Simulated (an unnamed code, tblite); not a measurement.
# The cluster PdI2: which spin state is lowest

Is the singlet the ground state of the cluster PdI2? Other spin states are computed and compared level by level.

The runs use the unnamed code, Gaussian basis; as each input shows.

Levels to be run: triplet, relaxed (GFN1-xTB, GFN2-xTB, PBE0-D4/def2-TZVP, PBE-D4/def2-TZVP, r2SCAN-D4/def2-TZVP, LDA/def2-TZVP, CAM-B3LYP-D4/def2-TZVP, HSE06-D4/def2-TZVP, ωB97M-V/def2-TZVP, revPBE-D4/def2-TZVP, PBE+5HF/def2-TZVP, PBE+10HF/def2-TZVP, PBE+15HF/def2-TZVP, PBE+35HF/def2-TZVP, PBE+50HF/def2-TZVP, MP2/def2-TZVP, RPA/def2-TZVP); quintet, relaxed (GFN1-xTB, GFN2-xTB, PBE0-D4/def2-TZVP, PBE-D4/def2-TZVP, r2SCAN-D4/def2-TZVP, LDA/def2-TZVP, CAM-B3LYP-D4/def2-TZVP, HSE06-D4/def2-TZVP, ωB97M-V/def2-TZVP, revPBE-D4/def2-TZVP, PBE+5HF/def2-TZVP, PBE+10HF/def2-TZVP, PBE+15HF/def2-TZVP, PBE+35HF/def2-TZVP, PBE+50HF/def2-TZVP, MP2/def2-TZVP, RPA/def2-TZVP); broken-symmetry singlet, at the geometry of the singlet (PBE0-D4/def2-TZVP, PBE-D4/def2-TZVP, r2SCAN-D4/def2-TZVP); the singlet's energies come from earlier runs.

7 further runs of the same task are left out: 2 that didn't finish, 5 set aside as unsound or not needed.

## (1) The structure

The geometry is that of the singlet, from an earlier relaxation (r2SCAN-D4/def2-TZVP). At that level it is the lowest of the isomers that a small search found.

3 atoms, charge 0, spin multiplicity 1.

Atoms are counted from 1 here; the program's logs count them from 0.

Bond lengths: Pd1–I2 2.493 Å, Pd1–I3 2.493 Å. Angles: I2–Pd1–I3 180.0°.

I, Pd take a core potential in the def2 sets. No spin-orbit coupling is included.

## (2) Relaxing the triplet

File in.yaml:

```yaml
crystal:
  periodic: [false, false, false]
  atoms:
    - {symbol: Pd, position_ang: [-0.000481, 0.000188, 0.000376]}
    - {symbol: I, position_ang: [-0.987503, 1.265839, -1.906727]}
    - {symbol: I, position_ang: [0.987985, -1.266027, 1.906350]}
basis:
  gaussian: {orbitals: def2-TZVP}
magnetization: {spin_polarized: true, initial_magnetization: 2}
hamiltonian: {xc: r2scan, dispersion: d4}
scf: {lower_state_search: "off"}
output: {orbitals: {seedname: orbitals}}
relax: {f_tol: 0.02, max_steps: 100}
```

On the command line:

```sh
dft run in.yaml --threads 4 --pin off --events-out ev --progress --plain --max-ram 3916MiB
```

Standard output (excerpt; [...] marks lines left out):

```text
Functional definition: r2SCAN
  name "r2SCAN"
  cite "Furness, Kaplan, Ning, Perdew & Sun, J. Phys. Chem. Lett. 11, 8208 (2020) doi:10.1021/acs.jpclett.0c02405"
  cite "Furness, Kaplan, Ning, Perdew & Sun, J. Phys. Chem. Lett. 11, 9248 (2020) doi:10.1021/acs.jpclett.0c03077"
  parent r2scan
[...]
1093 factors; their error is unknown
[...]
mean field -19692.01409455 eV, -723.6681702481 hartree, gradient 2.0e-6 eV, S^2 2.007695; 0 other end points of the search recorded, 0 dependent functions left out
[...]
reference -19692.01410976 eV, -723.6681708073 hartree; 35, 33 occupied and 105, 107 virtual orbitals, 1093 factors
[...]
relax step   3: F+E_penalty+E_count = -19692.03809279 eV  Δ(F+E_penalty+E_count) = -2.804e-4 eV  max|allowed force component| = 8.982e-4 eV/Å  Δτ_max = 0.0051 Å  (25 SCF iters, accepted)
Total energy: -19692.03810800 eV, -723.6690527262 hartree
Atom 0 at    -0.000406     0.000158     0.000317 Å, force     0.000083    -0.000032    -0.000064 eV/Å
Atom 1 at    -0.984124     1.261475    -1.900103 Å, force     0.000407    -0.000559     0.000898 eV/Å
Atom 2 at     0.984531    -1.261633     1.899784 Å, force    -0.000490     0.000591    -0.000834 eV/Å
Dipole moment:    -0.000047     0.000018     0.000037 e Å
Checks for a lower state left out: stability, starts, cluster_reference, orbital_swaps, neighbouring_geometries, increment
```

Wall time 16 s (4 threads of Arm Neoverse N1, shared host).

Relaxation path:

```
step  energy from step 1 (eV)  largest force component (eV/Å)
   1                   0.0000                          0.0724
   2                  -0.0006                          0.0430
   3                  -0.0008                          0.0009
```

Close pairs (by a distance rule), those that changed most:

```
  bond  before (Å)  after (Å)  change (Å)
Pd1–I2       2.493      2.484      -0.009
Pd1–I3       2.493      2.484      -0.009
```

## (3) Triplet, first pass, PBE0-D4/def2-SVP

start.molden holds the orbitals of an earlier run on this state, given as this run's starting guess.

File in.yaml:

```yaml
crystal:
  periodic: [false, false, false]
  atoms:
    - {symbol: Pd, position_ang: [-0.000406, 0.000158, 0.000317]}
    - {symbol: I, position_ang: [-0.984124, 1.261475, -1.900103]}
    - {symbol: I, position_ang: [0.984531, -1.261633, 1.899784]}
basis:
  gaussian: {orbitals: def2-SVP, initial_orbitals: start.molden}
magnetization: {spin_polarized: true, initial_magnetization: 2}
hamiltonian: {xc: pbe0, dispersion: d4}
output: {orbitals: {seedname: orbitals}}
```

The command is unchanged.

Standard output (excerpt; [...] marks lines left out):

```text
Functional definition: PBE0
  name "PBE0"
  cite "Adamo & Barone, J. Chem. Phys. 110, 6158 (1999) doi:10.1063/1.478522"
  cite "Perdew, Burke & Ernzerhof, Phys. Rev. Lett. 77, 3865 (1996) doi:10.1103/PhysRevLett.77.3865"
  parent pbe
[...]
1000 factors; integrals over basis functions are off by at most 2.6e-4 eV
[...]
mean field -19683.15969103 eV, -723.3427769206 hartree, gradient 1.2e-6 eV, S^2 2.009224; 4 other end points of the search recorded, 0 dependent functions left out
reference -19683.15971969 eV, -723.3427779738 hartree; 35, 33 occupied and 48, 50 virtual orbitals, 1000 factors
Total energy: -19683.25989474 eV, -723.3464593390 hartree
```

Run time: 8 s. Hardware: 4 threads of Arm Neoverse N1, shared host.

Report: HOMO -7.75 eV, LUMO -5.26 eV (over both spins); ⟨S²⟩ 2.009 (pure: 2.00).

## (4) Triplet, GFN1-xTB

Tight binding, by tblite at 300 K electronic temperature and without a spin-polarisation term:

```python
tblite.interface.Calculator('GFN1-xTB', numbers, positions, charge=0, uhf=2).singlepoint()
```

Energy -335.9414 eV.

## (5) Triplet, GFN2-xTB

Tight binding, by tblite at 300 K electronic temperature and without a spin-polarisation term:

```python
tblite.interface.Calculator('GFN2-xTB', numbers, positions, charge=0, uhf=2).singlepoint()
```

Energy -332.4240 eV.

## (6) Triplet, PBE0-D4/def2-TZVP

Changes to in.yaml since step 3:

```diff
@@ -7,5 +7,6 @@
 basis:
-  gaussian: {orbitals: def2-SVP, initial_orbitals: start.molden}
+  gaussian: {orbitals: def2-TZVP, initial_orbitals: start.molden}
 magnetization: {spin_polarized: true, initial_magnetization: 2}
 hamiltonian: {xc: pbe0, dispersion: d4}
+scf: {omitted_lower_state_checks: [starts]}
 output: {orbitals: {seedname: orbitals}}
```

Same command.

Standard output (excerpt; [...] marks lines left out):

```text
Functional definition: PBE0
  name "PBE0"
  cite "Adamo & Barone, J. Chem. Phys. 110, 6158 (1999) doi:10.1063/1.478522"
  cite "Perdew, Burke & Ernzerhof, Phys. Rev. Lett. 77, 3865 (1996) doi:10.1103/PhysRevLett.77.3865"
  parent pbe
[...]
1350 factors; integrals over basis functions are off by at most 2.7e-4 eV
[...]
mean field -19684.55738978 eV, -723.3941414021 hartree, gradient 6.3e-6 eV, S^2 2.011517; 0 other end points of the search recorded, 0 dependent functions left out
reference -19684.55741521 eV, -723.3941423369 hartree; 35, 33 occupied and 105, 107 virtual orbitals, 1350 factors
Total energy: -19684.65759027 eV, -723.3978237021 hartree
Checks for a lower state left out: starts
```

Wall time 12 s (4 threads of Arm Neoverse N1, shared host); peak memory 0.56 GiB.

From the report: HOMO -7.75 eV, LUMO -5.26 eV (over both spins); ⟨S²⟩ 2.012 (pure: 2.00).

## (7) Triplet, PBE-D4/def2-TZVP

Changes to in.yaml since step 6:

```diff
@@ -9,3 +9,3 @@
 magnetization: {spin_polarized: true, initial_magnetization: 2}
-hamiltonian: {xc: pbe0, dispersion: d4}
+hamiltonian: {xc: pbe, dispersion: d4}
 scf: {omitted_lower_state_checks: [starts]}
```

Same command.

Standard output (excerpt; [...] marks lines left out):

```text
Functional definition: PBE
  name "PBE"
  cite "Perdew, Burke & Ernzerhof, Phys. Rev. Lett. 77, 3865 (1996) doi:10.1103/PhysRevLett.77.3865"
  parent pbe
[...]
1093 factors; their error is unknown
[...]
mean field -19684.46522484 eV, -723.3907544030 hartree, gradient 1.3e-5 eV, S^2 2.003351; 0 other end points of the search recorded, 0 dependent functions left out
reference -19684.46525891 eV, -723.3907556551 hartree; 35, 33 occupied and 105, 107 virtual orbitals, 1093 factors
Total energy: -19684.57983573 eV, -723.3949662755 hartree
Checks for a lower state left out: starts
```

Wall time 3.6 s (4 threads of Arm Neoverse N1, shared host).

From the report: HOMO -6.24 eV, LUMO -5.82 eV (over both spins); ⟨S²⟩ 2.003 (pure: 2.00).

## (8) Triplet, r2SCAN-D4/def2-TZVP

Changes to in.yaml since step 7:

```diff
@@ -9,3 +9,3 @@
 magnetization: {spin_polarized: true, initial_magnetization: 2}
-hamiltonian: {xc: pbe, dispersion: d4}
+hamiltonian: {xc: r2scan, dispersion: d4}
 scf: {omitted_lower_state_checks: [starts]}
```

Same command.

Standard output (excerpt; [...] marks lines left out):

```text
Functional definition: r2SCAN
  name "r2SCAN"
  cite "Furness, Kaplan, Ning, Perdew & Sun, J. Phys. Chem. Lett. 11, 8208 (2020) doi:10.1021/acs.jpclett.0c02405"
  cite "Furness, Kaplan, Ning, Perdew & Sun, J. Phys. Chem. Lett. 11, 9248 (2020) doi:10.1021/acs.jpclett.0c03077"
  parent r2scan
[...]
1093 factors; their error is unknown
[...]
mean field -19692.01487427 eV, -723.6681989025 hartree, gradient 4.4e-6 eV, S^2 2.007724; 0 other end points of the search recorded, 0 dependent functions left out
reference -19692.01488948 eV, -723.6681994614 hartree; 35, 33 occupied and 105, 107 virtual orbitals, 1093 factors
Total energy: -19692.03810800 eV, -723.6690527262 hartree
Checks for a lower state left out: starts
```

Wall time 10 s (4 threads of Arm Neoverse N1, shared host).

HOMO -6.63 eV, LUMO -5.86 eV (over both spins); ⟨S²⟩ 2.008 (pure: 2.00).

## (9) Triplet, LDA/def2-TZVP

Changes to in.yaml since step 8:

```diff
@@ -9,3 +9,3 @@
 magnetization: {spin_polarized: true, initial_magnetization: 2}
-hamiltonian: {xc: r2scan, dispersion: d4}
+hamiltonian: {xc: lda}
 scf: {omitted_lower_state_checks: [starts]}
```

Same command.

Standard output (excerpt; [...] marks lines left out):

```text
Functional definition: SPW92
  name "SPW92"
  cite "Dirac, Proc. Camb. Phil. Soc. 26, 376 (1930) doi:10.1017/S0305004100016108"
  cite "Slater, Phys. Rev. 81, 385 (1951) doi:10.1103/PhysRev.81.385"
  cite "Perdew & Wang, Phys. Rev. B 45, 13244 (1992) doi:10.1103/PhysRevB.45.13244"
[...]
1093 factors; their error is unknown
[...]
mean field -19656.10003640 eV, -722.3483529544 hartree, gradient 1.1e-5 eV, S^2 2.002266; 0 other end points of the search recorded, 0 dependent functions left out
reference -19656.10006853 eV, -722.3483541352 hartree; 35, 33 occupied and 105, 107 virtual orbitals, 1093 factors
Total energy: -19656.10006853 eV, -722.3483541352 hartree
Checks for a lower state left out: starts
```

Run time: 1.9 s. Hardware: 4 threads of Arm Neoverse N1, shared host.

Report: HOMO -6.39 eV, LUMO -6.10 eV (over both spins); ⟨S²⟩ 2.002 (pure: 2.00).

## (10) Triplet, CAM-B3LYP-D4/def2-TZVP

Changes to in.yaml since step 9:

```diff
@@ -9,3 +9,3 @@
 magnetization: {spin_polarized: true, initial_magnetization: 2}
-hamiltonian: {xc: lda}
+hamiltonian: {xc: {name: CAM-B3LYP}, dispersion: d4}
 scf: {omitted_lower_state_checks: [starts]}
```

Same command.

Standard output (excerpt; [...] marks lines left out):

```text
Functional definition: CAM-B3LYP
  name "CAM-B3LYP"
  cite "Yanai, Tew & Handy, Chem. Phys. Lett. 393, 51 (2004) doi:10.1016/j.cplett.2004.06.011"
  cite "Iikura, Tsuneda, Yanai & Hirao, J. Chem. Phys. 115, 3540 (2001) doi:10.1063/1.1383587"
  cite "Becke, Phys. Rev. A 38, 3098 (1988) doi:10.1103/PhysRevA.38.3098"
  cite "Lee, Yang & Parr, Phys. Rev. B 37, 785 (1988) doi:10.1103/PhysRevB.37.785"
[...]
1181 factors; their error is unknown
240 factors; integrals over basis functions are off by at most 7.8e-5 eV
[...]
mean field -19682.95050121 eV, -723.3350893365 hartree, gradient 2.0e-6 eV, S^2 2.015614; 0 other end points of the search recorded, 0 dependent functions left out
reference -19682.95060416 eV, -723.3350931196 hartree; 35, 33 occupied and 105, 107 virtual orbitals, 1181 factors
Total energy: -19683.05983149 eV, -723.3391071503 hartree
Checks for a lower state left out: starts
```

Run time: 21 s. Hardware: 4 threads of Arm Neoverse N1, shared host; peak memory 0.8 GiB.

HOMO -8.82 eV, LUMO -4.42 eV (over both spins); ⟨S²⟩ 2.016 (pure: 2.00).

## (11) Triplet, HSE06-D4/def2-TZVP

Changes to in.yaml since step 10:

```diff
@@ -9,3 +9,3 @@
 magnetization: {spin_polarized: true, initial_magnetization: 2}
-hamiltonian: {xc: {name: CAM-B3LYP}, dispersion: d4}
+hamiltonian: {xc: hse06, dispersion: d4}
 scf: {omitted_lower_state_checks: [starts]}
```

The command is unchanged.

Standard output (excerpt; [...] marks lines left out):

```text
Functional definition: HSE06
  name "HSE06"
  cite "Heyd, Scuseria & Ernzerhof, J. Chem. Phys. 118, 8207 (2003) doi:10.1063/1.1564060"
  cite "Krukau, Vydrov, Izmaylov & Scuseria, J. Chem. Phys. 125, 224106 (2006) doi:10.1063/1.2404663"
  cite "Heyd & Scuseria, J. Chem. Phys. 120, 7274 (2004) doi:10.1063/1.1668634"
  cite "Ernzerhof & Perdew, J. Chem. Phys. 109, 3313 (1998) doi:10.1063/1.476928"
[...]
1350 factors; integrals over basis functions are off by at most 2.7e-4 eV
70 factors; integrals over basis functions are off by at most 3.0e-5 eV
[...]
mean field -19684.47655089 eV, -723.3911706277 hartree, gradient 3.7e-6 eV, S^2 2.010933; 0 other end points of the search recorded, 0 dependent functions left out
reference -19684.47658477 eV, -723.3911718729 hartree; 35, 33 occupied and 105, 107 virtual orbitals, 1350 factors
Total energy: -19684.57471543 eV, -723.3947781081 hartree
Checks for a lower state left out: starts
```

Wall time 11 s (4 threads of Arm Neoverse N1, shared host); peak memory 0.58 GiB.

HOMO -7.33 eV, LUMO -5.60 eV (over both spins); ⟨S²⟩ 2.011 (pure: 2.00).

## (12) Triplet, ωB97M-V/def2-TZVP

Changes to in.yaml since step 11:

```diff
@@ -9,3 +9,3 @@
 magnetization: {spin_polarized: true, initial_magnetization: 2}
-hamiltonian: {xc: hse06, dispersion: d4}
+hamiltonian: {xc: {name: wB97M-V}}
 scf: {omitted_lower_state_checks: [starts]}
```

The command is unchanged.

Standard output (excerpt; [...] marks lines left out):

```text
Functional definition: wB97M-V
  name "wB97M-V"
  cite "Mardirossian & Head-Gordon, J. Chem. Phys. 144, 214110 (2016) doi:10.1063/1.4952647"
  cite "Becke, J. Chem. Phys. 107, 8554 (1997) doi:10.1063/1.475007"
  cite "Vydrov & Van Voorhis, J. Chem. Phys. 133, 244103 (2010) doi:10.1063/1.3521275"
  # Of w^i u^j: cxij and so on, Table III.
[...]
  gx(w, u) = 1 - cx + cx01*u + cx10*w
[...]
1137 factors; their error is unknown
225 factors; integrals over basis functions are off by at most 4.4e-5 eV
[...]
mean field -19680.63015537 eV, -723.2498181996 hartree, gradient 9.1e-6 eV, S^2 2.016908; 0 other end points of the search recorded, 0 dependent functions left out
reference -19680.63019659 eV, -723.2498197144 hartree; 35, 33 occupied and 105, 107 virtual orbitals, 1137 factors
Total energy: -19680.63019659 eV, -723.2498197144 hartree
Checks for a lower state left out: starts
```

Run time: 94 s. Hardware: 4 threads of Arm Neoverse N1, shared host; peak memory 1 GiB.

From the report: HOMO -9.58 eV, LUMO -3.62 eV (over both spins); ⟨S²⟩ 2.017 (pure: 2.00).

## (13) Triplet, revPBE-D4/def2-TZVP

Changes to in.yaml since step 12:

```diff
@@ -9,3 +9,3 @@
 magnetization: {spin_polarized: true, initial_magnetization: 2}
-hamiltonian: {xc: {name: wB97M-V}}
+hamiltonian: {xc: {name: revPBE}, dispersion: d4}
 scf: {omitted_lower_state_checks: [starts]}
```

Same command.

Standard output (excerpt; [...] marks lines left out):

```text
Functional definition: revPBE
  name "revPBE"
  cite "Zhang & Yang, Phys. Rev. Lett. 80, 890 (1998) doi:10.1103/PhysRevLett.80.890"
  cite "Perdew, Burke & Ernzerhof, Phys. Rev. Lett. 77, 3865 (1996) doi:10.1103/PhysRevLett.77.3865"
[...]
1093 factors; their error is unknown
[...]
mean field -19688.41115483 eV, -723.5357646555 hartree, gradient 8.5e-6 eV, S^2 2.003728; 0 other end points of the search recorded, 0 dependent functions left out
reference -19688.41119741 eV, -723.5357662204 hartree; 35, 33 occupied and 105, 107 virtual orbitals, 1093 factors
Total energy: -19688.61912222 eV, -723.5434073162 hartree
Checks for a lower state left out: starts
```

Wall time 4 s (4 threads of Arm Neoverse N1, shared host).

HOMO -6.17 eV, LUMO -5.75 eV (over both spins); ⟨S²⟩ 2.004 (pure: 2.00).

## (14) Triplet, PBE+5HF/def2-TZVP

Changes to in.yaml since step 13:

```diff
@@ -9,3 +9,3 @@
 magnetization: {spin_polarized: true, initial_magnetization: 2}
-hamiltonian: {xc: {name: revPBE}, dispersion: d4}
+hamiltonian: {xc: {text: "exchange = 0.95*pbe_x + 0.05*exact_x\ncorrelation = pbe_c"}}
 scf: {omitted_lower_state_checks: [starts]}
```

The command is unchanged.

Standard output (excerpt; [...] marks lines left out):

```text
Functional definition: unnamed
[...]
1093 factors; their error is unknown
[...]
mean field -19684.46356191 eV, -723.3906932916 hartree, gradient 1.1e-5 eV, S^2 2.004582; 0 other end points of the search recorded, 0 dependent functions left out
reference -19684.46359426 eV, -723.3906944805 hartree; 35, 33 occupied and 105, 107 virtual orbitals, 1093 factors
Total energy: -19684.46359426 eV, -723.3906944805 hartree
Checks for a lower state left out: starts
```

Run time: 6 s. Hardware: 4 threads of Arm Neoverse N1, shared host.

Report: HOMO -6.53 eV, LUMO -5.72 eV (over both spins); ⟨S²⟩ 2.005 (pure: 2.00).

## (15) Triplet, PBE+10HF/def2-TZVP

Changes to in.yaml since step 14:

```diff
@@ -9,3 +9,3 @@
 magnetization: {spin_polarized: true, initial_magnetization: 2}
-hamiltonian: {xc: {text: "exchange = 0.95*pbe_x + 0.05*exact_x\ncorrelation = pbe_c"}}
+hamiltonian: {xc: {text: "exchange = 0.90*pbe_x + 0.10*exact_x\ncorrelation = pbe_c"}}
 scf: {omitted_lower_state_checks: [starts]}
```

Same command.

Standard output (excerpt; [...] marks lines left out):

```text
Functional definition: unnamed
[...]
1093 factors; their error is unknown
[...]
mean field -19684.47157297 eV, -723.3909876926 hartree, gradient 4.9e-6 eV, S^2 2.006029; 0 other end points of the search recorded, 0 dependent functions left out
reference -19684.47160359 eV, -723.3909888179 hartree; 35, 33 occupied and 105, 107 virtual orbitals, 1093 factors
Total energy: -19684.47160359 eV, -723.3909888179 hartree
Checks for a lower state left out: starts
```

Wall time 6.5 s (4 threads of Arm Neoverse N1, shared host).

Report: HOMO -6.83 eV, LUMO -5.61 eV (over both spins); ⟨S²⟩ 2.006 (pure: 2.00).

## (16) Triplet, PBE+15HF/def2-TZVP

Changes to in.yaml since step 15:

```diff
@@ -9,3 +9,3 @@
 magnetization: {spin_polarized: true, initial_magnetization: 2}
-hamiltonian: {xc: {text: "exchange = 0.90*pbe_x + 0.10*exact_x\ncorrelation = pbe_c"}}
+hamiltonian: {xc: {text: "exchange = 0.85*pbe_x + 0.15*exact_x\ncorrelation = pbe_c"}}
 scf: {omitted_lower_state_checks: [starts]}
```

Same command.

Standard output (excerpt; [...] marks lines left out):

```text
Functional definition: unnamed
[...]
1137 factors; their error is unknown
[...]
mean field -19684.48946546 eV, -723.3916452295 hartree, gradient 4.0e-6 eV, S^2 2.007678; 0 other end points of the search recorded, 0 dependent functions left out
reference -19684.48949435 eV, -723.3916462911 hartree; 35, 33 occupied and 105, 107 virtual orbitals, 1137 factors
Total energy: -19684.48949435 eV, -723.3916462911 hartree
Checks for a lower state left out: starts
```

It took 15 s on 4 threads of Arm Neoverse N1, shared host; peak memory 0.73 GiB.

Report: HOMO -7.13 eV, LUMO -5.49 eV (over both spins); ⟨S²⟩ 2.008 (pure: 2.00).

## (17) Triplet, PBE+35HF/def2-TZVP

Changes to in.yaml since step 16:

```diff
@@ -9,3 +9,3 @@
 magnetization: {spin_polarized: true, initial_magnetization: 2}
-hamiltonian: {xc: {text: "exchange = 0.85*pbe_x + 0.15*exact_x\ncorrelation = pbe_c"}}
+hamiltonian: {xc: {text: "exchange = 0.65*pbe_x + 0.35*exact_x\ncorrelation = pbe_c"}}
 scf: {omitted_lower_state_checks: [starts]}
```

Same command.

Standard output (excerpt; [...] marks lines left out):

```text
Functional definition: unnamed
[...]
1350 factors; integrals over basis functions are off by at most 2.7e-4 eV
[...]
mean field -19684.66602348 eV, -723.3981336169 hartree, gradient 2.8e-6 eV, S^2 2.015925; 0 other end points of the search recorded, 0 dependent functions left out
reference -19684.66604550 eV, -723.3981344262 hartree; 35, 33 occupied and 105, 107 virtual orbitals, 1350 factors
Total energy: -19684.66604550 eV, -723.3981344262 hartree
Checks for a lower state left out: starts
```

Run time: 13 s. Hardware: 4 threads of Arm Neoverse N1, shared host; peak memory 0.56 GiB.

HOMO -8.16 eV, LUMO -5.00 eV (over both spins); ⟨S²⟩ 2.016 (pure: 2.00).

## (18) Triplet, PBE+50HF/def2-TZVP

Changes to in.yaml since step 17:

```diff
@@ -9,3 +9,3 @@
 magnetization: {spin_polarized: true, initial_magnetization: 2}
-hamiltonian: {xc: {text: "exchange = 0.65*pbe_x + 0.35*exact_x\ncorrelation = pbe_c"}}
+hamiltonian: {xc: {text: "exchange = 0.50*pbe_x + 0.50*exact_x\ncorrelation = pbe_c"}}
 scf: {omitted_lower_state_checks: [starts]}
```

The command is unchanged.

Standard output (excerpt; [...] marks lines left out):

```text
Functional definition: unnamed
[...]
1350 factors; integrals over basis functions are off by at most 2.7e-4 eV
[...]
mean field -19684.91345447 eV, -723.4072265382 hartree, gradient 6.8e-6 eV, S^2 2.022996; 0 other end points of the search recorded, 0 dependent functions left out
reference -19684.91347135 eV, -723.4072271586 hartree; 35, 33 occupied and 105, 107 virtual orbitals, 1350 factors
Total energy: -19684.91347135 eV, -723.4072271586 hartree
Checks for a lower state left out: starts
```

Run time: 14 s. Hardware: 4 threads of Arm Neoverse N1, shared host; peak memory 0.56 GiB.

HOMO -8.71 eV, LUMO -4.56 eV (over both spins); ⟨S²⟩ 2.023 (pure: 2.00).

(Continued in part 2 of 3.)
